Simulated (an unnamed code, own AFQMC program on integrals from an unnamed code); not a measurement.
# C₂H₂ (singlet): AFQMC on the coupled-cluster ladder at scale of all distances = 1.993, cc-pVDZ

Aim: compute C₂H₂ (singlet) with auxiliary-field quantum Monte Carlo on the same integrals as coupled cluster, and set the energies side by side.

Program: unnamed code, Gaussian basis, and an in-house AFQMC program on its integrals; all values are calculated. Level of theory: cc-pVDZ, frozen cores. These are calculated values, not measurements.

To be run: PBE (unrestricted); r2SCAN (unrestricted); PBE0 (unrestricted); B3LYP (unrestricted); wB97M-V (unrestricted); B2PLYP (unrestricted); CCSD(T) on RHF; Phaseless AFQMC, CISD trial on RHF; Phaseless AFQMC, single-determinant trial on RHF; UHF; CCSD(T) on UHF; CCSDT(Q) on UHF; Phaseless AFQMC, single-determinant trial on UHF.

9 further runs of the same task are left out: 9 that didn't finish.

## 1. The system

The geometry derives from a PBE0/def2-TZVP stationary point (not a proven minimum). All distances are scaled together.

4 atoms, charge 0, spin multiplicity 1.

Atoms are counted from 1 here; the program's logs count them from 0.

No contacts short enough for the rule that draws bonds.

## 2. PBE (unrestricted)

File in.yaml:

```yaml
crystal:
  periodic: [false, false, false]
  atoms:
    - {symbol: C, position_ang: [0.000000, 0.000000, 1.101767]}
    - {symbol: C, position_ang: [0.000000, 0.000000, -1.470385]}
    - {symbol: H, position_ang: [0.000000, -1.872649, 2.196245]}
    - {symbol: H, position_ang: [0.000000, 1.872649, 2.196245]}
basis:
  gaussian: {orbitals: cc-pVDZ}
magnetization: {spin_polarized: true, initial_magnetization: 0}
hamiltonian: {xc: {name: PBE}}
output: {orbitals: {seedname: orbitals}}
```

Command:

```bash
dft run in.yaml --threads 1 --pin off --events-out ev --progress --plain --max-ram 1382MiB
```

The log of the run:

```text
Functional definition: PBE
  name "PBE"
  cite "Perdew, Burke & Ernzerhof, Phys. Rev. Lett. 77, 3865 (1996) doi:10.1103/PhysRevLett.77.3865"
  parent pbe
  parameter kappa = 0.804
  parameter beta = 0.06672455060314922
  exchange = pbe_x(kappa = kappa, mu = beta*pi^2/3)
  correlation = pbe_c(beta = beta)
476 factors; their error is unknown
mean field evaluation 1: about -2081.0125 eV, gradient 2.6e1 eV
mean field evaluation 2: about -1939.4829 eV, gradient 1.1e2 eV
mean field evaluation 4: about -2047.1785 eV, gradient 7.7e1 eV
mean field evaluation 8: about -2084.9729 eV, gradient 9.7e-2 eV
mean field evaluation 16: about -2085.1084 eV, gradient 1.2e0 eV
mean field evaluation 32: about -2085.8849 eV, gradient 3.6e-2 eV
mean field evaluation 64: about -2085.8770 eV, gradient 6.6e-1 eV
mean field evaluation 96: about -2085.7561 eV, gradient 1.5e-5 eV
mean field evaluation 128: about -2085.1845 eV, gradient 6.7e0 eV
mean field evaluation 160: about -2084.5155 eV, gradient 6.6e0 eV
mean field evaluation 192: about -2085.3541 eV, gradient 6.4e0 eV
mean field evaluation 224: about -2084.9695 eV, gradient 4.7e0 eV
mean field evaluation 256: about -2085.6238 eV, gradient 2.7e0 eV
mean field evaluation 288: about -2085.3702 eV, gradient 9.6e-1 eV
mean field -2085.88524301 eV, -76.6548688167 hartree, gradient 2.7e-6 eV, S^2 1.711562; 20 other end points of the search recorded, 0 dependent functions left out
reference -2085.88527705 eV, -76.6548700676 hartree; 7, 7 occupied and 31, 31 virtual orbitals, 476 factors
Total energy: -2085.88527705 eV, -76.6548700676 hartree
```

Wall time 9 s (1 thread of Arm Neoverse V2, shared host).

From the report: ⟨S²⟩ of the determinant 1.712 (pure singlet: 0.00). The determinant is far from a pure spin state, so its energy mixes those of several spin states (harmless only where they are near-degenerate, as at dissociation).

## 3. r2SCAN (unrestricted)

in.yaml: that of step 2 with these lines changed.

```diff
@@ -10,3 +10,2 @@
 magnetization: {spin_polarized: true, initial_magnetization: 0}
-hamiltonian: {xc: {name: PBE}}
-output: {orbitals: {seedname: orbitals}}
+hamiltonian: {xc: {name: r2SCAN}}
```

The command is unchanged.

The log of the run, shortened:

```text
Functional definition: r2SCAN
  name "r2SCAN"
  cite "Furness, Kaplan, Ning, Perdew & Sun, J. Phys. Chem. Lett. 11, 8208 (2020) doi:10.1021/acs.jpclett.0c02405"
  cite "Furness, Kaplan, Ning, Perdew & Sun, J. Phys. Chem. Lett. 11, 9248 (2020) doi:10.1021/acs.jpclett.0c03077"
  parent r2scan
[...]
476 factors; their error is unknown
[...]
mean field -2087.50213752 eV, -76.7142885940 hartree, gradient 5.5e-6 eV, S^2 2.310119; 42 other end points of the search recorded, 0 dependent functions left out
reference -2087.50214819 eV, -76.7142889861 hartree; 7, 7 occupied and 31, 31 virtual orbitals, 476 factors
Total energy: -2087.50214819 eV, -76.7142889861 hartree
```

Run time: 37 s. Hardware: 1 thread of Arm Neoverse V2, shared host.

From the report: ⟨S²⟩ of the determinant 2.310 (pure singlet: 0.00). The determinant is far from a pure spin state, so its energy mixes those of several spin states (harmless only where they are near-degenerate, as at dissociation).

## 4. PBE0 (unrestricted)

in.yaml: that of step 3 with these lines changed.

```diff
@@ -10,2 +10,3 @@
 magnetization: {spin_polarized: true, initial_magnetization: 0}
-hamiltonian: {xc: {name: r2SCAN}}
+hamiltonian: {xc: {name: PBE0}}
+output: {orbitals: {seedname: orbitals}}
```

The command is unchanged.

The log of the run, shortened:

```text
Functional definition: PBE0
  name "PBE0"
  cite "Adamo & Barone, J. Chem. Phys. 110, 6158 (1999) doi:10.1063/1.478522"
  cite "Perdew, Burke & Ernzerhof, Phys. Rev. Lett. 77, 3865 (1996) doi:10.1103/PhysRevLett.77.3865"
  parent pbe
[...]
350 factors; integrals over basis functions are off by at most 1.2e-3 eV
[...]
mean field -2085.64505326 eV, -76.6460420062 hartree, gradient 1.7e-6 eV, S^2 2.397218; 18 other end points of the search recorded, 0 dependent functions left out
reference -2085.64507904 eV, -76.6460429536 hartree; 7, 7 occupied and 31, 31 virtual orbitals, 350 factors
Total energy: -2085.64507904 eV, -76.6460429536 hartree
```

Wall time 10 s (1 thread of Arm Neoverse V2, shared host).

From the report: ⟨S²⟩ of the determinant 2.397 (pure singlet: 0.00). The determinant is far from a pure spin state, so its energy mixes those of several spin states (harmless only where they are near-degenerate, as at dissociation).

## 5. B3LYP (unrestricted)

in.yaml: that of step 4 with these lines changed.

```diff
@@ -10,3 +10,2 @@
 magnetization: {spin_polarized: true, initial_magnetization: 0}
-hamiltonian: {xc: {name: PBE0}}
-output: {orbitals: {seedname: orbitals}}
+hamiltonian: {xc: {name: B3LYP}}
```

Launched as before.

The log of the run, shortened:

```text
Functional definition: B3LYP
  name "B3LYP"
  cite "Stephens, Devlin, Chabalowski & Frisch, J. Phys. Chem. 98, 11623 (1994) doi:10.1021/j100096a001"
  cite "Becke, Phys. Rev. A 38, 3098 (1988) doi:10.1103/PhysRevA.38.3098"
  cite "Lee, Yang & Parr, Phys. Rev. B 37, 785 (1988) doi:10.1103/PhysRevB.37.785"
  cite "Vosko, Wilk & Nusair, Can. J. Phys. 58, 1200 (1980) doi:10.1139/p80-159"
[...]
350 factors; integrals over basis functions are off by at most 1.2e-3 eV
[...]
mean field -2088.79010937 eV, -76.7616206865 hartree, gradient 6.6e-6 eV, S^2 2.190724; 25 other end points of the search recorded, 0 dependent functions left out
reference -2088.79034285 eV, -76.7616292667 hartree; 7, 7 occupied and 31, 31 virtual orbitals, 350 factors
Total energy: -2088.79034285 eV, -76.7616292667 hartree
```

Wall time 13 s (1 thread of Arm Neoverse V2, shared host).

From the report: ⟨S²⟩ of the determinant 2.191 (pure singlet: 0.00). The determinant is far from a pure spin state, so its energy mixes those of several spin states (harmless only where they are near-degenerate, as at dissociation).

## 6. wB97M-V (unrestricted)

in.yaml: that of step 5 with these lines changed.

```diff
@@ -10,2 +10,3 @@
 magnetization: {spin_polarized: true, initial_magnetization: 0}
-hamiltonian: {xc: {name: B3LYP}}
+hamiltonian: {xc: {name: wB97M-V}}
+output: {orbitals: {seedname: orbitals}}
```

Launched as before.

The log of the run, shortened:

```text
Functional definition: wB97M-V
  name "wB97M-V"
  cite "Mardirossian & Head-Gordon, J. Chem. Phys. 144, 214110 (2016) doi:10.1063/1.4952647"
  cite "Becke, J. Chem. Phys. 107, 8554 (1997) doi:10.1063/1.475007"
  cite "Vydrov & Van Voorhis, J. Chem. Phys. 133, 244103 (2010) doi:10.1063/1.3521275"
  # Of w^i u^j: cxij and so on, Table III.
[...]
  gx(w, u) = 1 - cx + cx01*u + cx10*w
  gss(w, u) = css00 + css04*u^4 + css10*w + css20*w^2 + css43*w^4*u^3
  gos(w, u) = cos00 + cos10*w + (cos20 + cos21*u)*w^2 + (cos60 + cos61*u)*w^6
[...]
      + integral(e_c_pw_mod_opposite_spin*gos(b97_w_opposite, b97_u_opposite)) + vv10(b, c)
350 factors; integrals over basis functions are off by at most 1.2e-3 eV
118 factors; integrals over basis functions are off by at most 4.7e-5 eV
[...]
mean field -2087.12202120 eV, -76.7003195769 hartree, gradient 1.8e-6 eV, S^2 2.389995; 14 other end points of the search recorded, 0 dependent functions left out
reference -2087.12205407 eV, -76.7003207851 hartree; 7, 7 occupied and 31, 31 virtual orbitals, 350 factors
Total energy: -2087.12205407 eV, -76.7003207851 hartree
```

It took 51 s on 1 thread of Arm Neoverse V2, shared host.

From the report: ⟨S²⟩ of the determinant 2.390 (pure singlet: 0.00). The determinant is far from a pure spin state, so its energy mixes those of several spin states (harmless only where they are near-degenerate, as at dissociation).

## 7. B2PLYP (unrestricted)

in.yaml: that of step 6 with these lines changed.

```diff
@@ -10,3 +10,3 @@
 magnetization: {spin_polarized: true, initial_magnetization: 0}
-hamiltonian: {xc: {name: wB97M-V}}
-output: {orbitals: {seedname: orbitals}}
+hamiltonian: {xc: {name: B2PLYP}}
+correlation: {electrons: outside_noble_gas}
```

The command is unchanged.

The log of the run, shortened:

```text
Functional definition: B2PLYP
  name "B2PLYP"
  cite "Grimme, J. Chem. Phys. 124, 034108 (2006) doi:10.1063/1.2148954"
  cite "Becke, Phys. Rev. A 38, 3098 (1988) doi:10.1103/PhysRevA.38.3098"
  cite "Lee, Yang & Parr, Phys. Rev. B 37, 785 (1988) doi:10.1103/PhysRevB.37.785"
[...]
350 factors; integrals over basis functions are off by at most 1.2e-3 eV
[...]
mean field -2084.92968554 eV, -76.6197527275 hartree, gradient 3.0e-6 eV, S^2 2.648738; 17 other end points of the search recorded, 0 dependent functions left out
2 core orbitals not correlated: weight in the atoms' cores, before any rotation towards them, 1.000 or more for the frozen orbitals, at most 0.000 for the correlated occupied ones
reference -2084.92983499 eV, -76.6197582199 hartree; 5, 5 occupied and 31, 31 virtual orbitals, 350 factors
second order -4.30646090 eV of doubles, -0.00000000 eV of singles
Total energy: -2086.09257944 eV, -76.6624882900 hartree
```

It took 16 s on 1 thread of Arm Neoverse V2, shared host.

From the report: ⟨S²⟩ of the determinant 2.649 (pure singlet: 0.00). The determinant is far from a pure spin state, so its energy mixes those of several spin states (harmless only where they are near-degenerate, as at dissociation).

## 8. CCSD(T) on RHF

in.yaml: that of step 7 with these lines changed.

```diff
@@ -9,4 +9,3 @@
   gaussian: {orbitals: cc-pVDZ}
-magnetization: {spin_polarized: true, initial_magnetization: 0}
-hamiltonian: {xc: {name: B2PLYP}}
-correlation: {electrons: outside_noble_gas}
+magnetization: {spin_polarized: false}
+correlation: {method: ccsd_t, electrons: outside_noble_gas, hamiltonian_folder: ham}
```

Launched as before.

The log of the run, shortened:

```text
Functional definition: HF
  name "HF"
  cite "Fock, Z. Phys. 61, 126 (1930) doi:10.1007/BF01340294"
  parent pbe
[...]
350 factors; integrals over basis functions are off by at most 1.2e-3 eV
[...]
mean field -2072.33878858 eV, -76.1570457986 hartree, gradient 1.6e-6 eV, S^2 0.000000; 22 other end points of the search recorded, 0 dependent functions left out; unrestricted orbitals would lower it
[...]
determinant -2072.33878858 eV, -76.1570457986 hartree, with singles and doubles -2081.39671128 eV, -76.4899183183 hartree
determinant -2072.19489709 eV, -76.1517578840 hartree, with singles and doubles -2081.17408302 eV, -76.4817368807 hartree
determinant -2071.67517686 eV, -76.1326585176 hartree, with singles and doubles -2080.64244994 eV, -76.4621997251 hartree
determinant -2069.57045956 eV, -76.0553115836 hartree, with singles and doubles -2078.53736191 eV, -76.3848391671 hartree
[...]
determinant -2072.33878858 eV, -76.1570457986 hartree, with singles and doubles -2081.57452341 eV, -76.4964527933 hartree
determinant -2072.19489709 eV, -76.1517578840 hartree, with singles and doubles -2081.32129608 eV, -76.4871468605 hartree
unrestricted determinant -2078.28238346 eV, -76.3754688818 hartree, S^2 2.8873
2 core orbitals not correlated: weight in the atoms' cores, before any rotation towards them, 1.000 or more for the frozen orbitals, at most 0.000 for the correlated occupied ones
reference -2072.33878858 eV, -76.1570457986 hartree; 5, 5 occupied and 31, 31 virtual orbitals, 350 factors
second order -6.51617606 eV of doubles, -0.00000000 eV of singles
cycle   1  -9.23573677 eV  change   -1.9e-6 eV  update   2.7e-6
perturbative correction -0.83242302 eV, -0.0305909819 hartree
WARN: the results are in doubt because among natural orbitals full CI differs from the method by -0.751 eV
Total energy: -2082.40694837 eV, -76.5270438464 hartree
In doubt: among natural orbitals full CI differs from the method by -0.751 eV
```

It took 4 s on 1 thread of Arm Neoverse V2, shared host.

From the report: correlation -10.0682 eV; T1 0.092; largest double amplitude 0.26. Mind the lines of doubt at the end of the log.

This run also writes the integrals to the folder ham.

## 9. Phaseless AFQMC, CISD trial on RHF

It reads the integrals that the CCSD(T) run on this determinant wrote.

Command:

```bash
afqmc ham --method phaseless --trial cisd --walkers 60 --populations 1 --least-time 40 --time-step 0.005 --steps-per-block 50 --equilibration-blocks 40 --max-blocks 300 --target-error 0.00076 --factor-cut 1e-05 --seed 7428 --release-times 0.24,0.51,0.99,1.62,2.4 --release-step 0.03 --release-every 4 --taylor-order 6
```

The log of the run:

```text
orbitals 36  electrons 5 5  factors 226 of 350
reference energy -76.15704580 Eh
CCSD correlation -0.33940654 Eh in 27 cycles, weight of the determinant in the CISD state 0.5391
energy of the start -76.496452 Eh
 block  time / (1/Eh)  mean weight  energy / Eh
     1     0.250  1.0010  -76.487319
     2     0.500  0.9994  -76.486182
     3     0.750  1.0010  -76.490669
     4     1.000  1.0008  -76.500615
     5     1.250  0.9980  -76.494229
     6     1.500  1.0013  -76.501912
     7     1.750  1.0003  -76.501732
     8     2.000  0.9973  -76.500740
     9     2.250  0.9987  -76.495591
    10     2.500  0.9996  -76.505382
    17     4.250  0.9988  -76.505687
    25     6.250  0.9994  -76.500123
    33     8.250  0.9995  -76.490262
    41    10.250  1.0013  -76.521366
    49    12.250  0.9996  -76.510713
    57    14.250  0.9970  -76.503048
    65    16.250  0.9980  -76.499234
    73    18.250  1.0037  -76.587786
    81    20.250  1.0032  -76.491986
    89    22.250  1.0036  -76.495732
    97    24.250  0.9869  -76.518971
   105    26.250  0.9998  -76.493829
   113    28.250  0.9987  -76.493782
   121    30.250  0.9971  -76.487008
   129    32.250  1.0001  -76.517720
   137    34.250  1.0013  -76.501186
   145    36.250  1.0004  -76.480757
   153    38.250  1.0009  -76.499351
   161    40.250  0.9992  -76.556184
   169    42.250  0.9993  -76.514714
   177    44.250  0.9974  -76.510339
   185    46.250  1.0019  -76.520736
   193    48.250  0.9990  -76.487546
   201    50.250  1.0044  -76.480970
   209    52.250  1.0008  -76.505327
   217    54.250  1.0003  -76.550609
   225    56.250  0.9994  -76.522327
   233    58.250  0.9968  -76.490850
   241    60.250  1.0027  -76.521197
   249    62.250  1.0014  -76.538947
   257    64.250  1.0013  -76.516520
   265    66.250  0.9974  -76.508078
   273    68.250  0.9997  -76.548203
   281    70.250  1.0014  -76.501648
   289    72.250  1.0011  -76.513706
   297    74.250  1.0011  -76.548690
   305    76.250  0.9981  -76.548923
   313    78.250  0.9989  -76.491004
   321    80.250  1.0015  -76.481220
   329    82.250  0.9994  -76.529227
   337    84.250  1.0005  -76.526710
blocks merged  error / Eh  count
     1  0.001399  300
     2  0.001758  150
     4  0.002175  75
     8  0.002681  37
    16  0.002714  18
    32  0.003228  9
released: time / (1/Eh)  energy / Eh  error  mean overlap
  0.24  -76.513501  0.002980  0.9984
  0.51  -76.520120  0.003560  0.9854
  0.99  -76.521553  0.005355  1.0257
  1.62  -76.522343  0.007850  1.0771
  2.40  -76.522022  0.009654  1.0504
energy -76.512154 +/- 0.002714 Eh
```

Energy -2082.0018 ± 0.0738 eV. The run doesn't count as converged. Caveats: constraint bias not in the error; error above the target; large difference.

## 10. Phaseless AFQMC, single-determinant trial on RHF

It reads the integrals that the CCSD(T) run on this determinant wrote.

Command:

```bash
afqmc ham --method phaseless --trial hf --walkers 120 --populations 1 --least-time 40 --time-step 0.005 --steps-per-block 20 --equilibration-blocks 160 --max-blocks 600 --target-error 0.00228 --factor-cut 1e-05 --seed 6109 --taylor-order 6
```

The log of the run:

```text
orbitals 36  electrons 5 5  factors 226 of 350
reference energy -76.15704580 Eh
CCSD correlation -0.33940654 Eh in 27 cycles, weight of the determinant in the CISD state 0.5391
energy of the start -76.157046 Eh
 block  time / (1/Eh)  mean weight  energy / Eh
     1     0.100  1.0009  -76.200281
     2     0.200  1.0033  -76.233800
     3     0.300  1.0018  -76.255154
     4     0.400  1.0020  -76.276706
     5     0.500  1.0020  -76.297648
     6     0.600  1.0005  -76.321454
     7     0.700  1.0022  -76.347560
     8     0.800  1.0014  -76.365493
     9     0.900  1.0005  -76.375783
    10     1.000  1.0016  -76.374317
    20     2.000  1.0009  -76.414000
    39     3.900  0.9993  -76.453975
    58     5.800  0.9967  -76.448546
    77     7.700  1.0025  -76.478587
    96     9.600  0.9998  -76.466242
   115    11.500  1.0009  -76.489254
   134    13.400  0.9990  -76.462143
   153    15.300  0.9989  -76.531682
   172    17.200  0.9961  -76.460855
   191    19.100  1.0006  -76.545067
   210    21.000  1.0003  -76.502353
   229    22.900  0.9995  -76.419939
   248    24.800  1.0006  -76.455969
   267    26.700  0.9988  -76.495445
   286    28.600  0.9976  -76.503355
   305    30.500  0.9999  -76.483199
   324    32.400  0.9998  -76.480690
   343    34.300  1.0026  -76.465185
   362    36.200  0.9971  -76.492980
   381    38.100  0.9984  -76.506334
   400    40.000  0.9991  -76.455841
   419    41.900  0.9991  -76.481470
   438    43.800  0.9990  -76.482664
   457    45.700  0.9992  -76.489286
   476    47.600  0.9994  -76.462713
   495    49.500  0.9955  -76.520013
   514    51.400  0.9996  -76.548466
   533    53.300  1.0029  -76.563465
   552    55.200  0.9987  -76.475351
   571    57.100  1.0009  -76.563941
   590    59.000  1.0032  -76.512539
   609    60.900  0.9996  -76.471562
   628    62.800  0.9991  -76.470834
   647    64.700  1.0018  -76.600746
   666    66.600  1.0003  -76.528350
   685    68.500  0.9988  -76.477980
   704    70.400  0.9989  -76.485766
   723    72.300  0.9989  -76.464654
   742    74.200  0.9993  -76.492930
blocks merged  error / Eh  count
     1  0.001795  600
     2  0.002256  300
     4  0.002820  150
     8  0.003356  75
    16  0.004192  37
    32  0.004708  18
    64  0.004014  9
energy -76.496209 +/- 0.004708 Eh
```

Energy -2081.5679 ± 0.1281 eV. Caveats: constraint bias not in the error; error above the target; large difference.

## 11. UHF

in.yaml: that of step 8 with these lines changed.

```diff
@@ -9,3 +9,4 @@
   gaussian: {orbitals: cc-pVDZ}
-magnetization: {spin_polarized: false}
-correlation: {method: ccsd_t, electrons: outside_noble_gas, hamiltonian_folder: ham}
+magnetization: {spin_polarized: true, initial_magnetization: 0}
+hamiltonian: {xc: hf}
+output: {orbitals: {seedname: orbitals}}
```

Command:

```bash
dft run in.yaml --threads 1 --pin off --events-out ev --progress --plain --max-ram 1382MiB
```

The log of the run, shortened:

```text
Functional definition: HF
  name "HF"
  cite "Fock, Z. Phys. 61, 126 (1930) doi:10.1007/BF01340294"
  parent pbe
[...]
350 factors; integrals over basis functions are off by at most 1.2e-3 eV
[...]
mean field -2078.28238346 eV, -76.3754688818 hartree, gradient 1.9e-6 eV, S^2 2.887271; 15 other end points of the search recorded, 0 dependent functions left out
reference -2078.28238346 eV, -76.3754688818 hartree; 7, 7 occupied and 31, 31 virtual orbitals, 350 factors
Total energy: -2078.28238346 eV, -76.3754688818 hartree
```

Run time: 2.1 s. Hardware: 1 thread of Arm Neoverse V2, shared host.

From the report: ⟨S²⟩ of the determinant 2.887 (pure singlet: 0.00). The determinant is far from a pure spin state, so its energy mixes those of several spin states (harmless only where they are near-degenerate, as at dissociation).

(Part 1 of 2 ends here.)
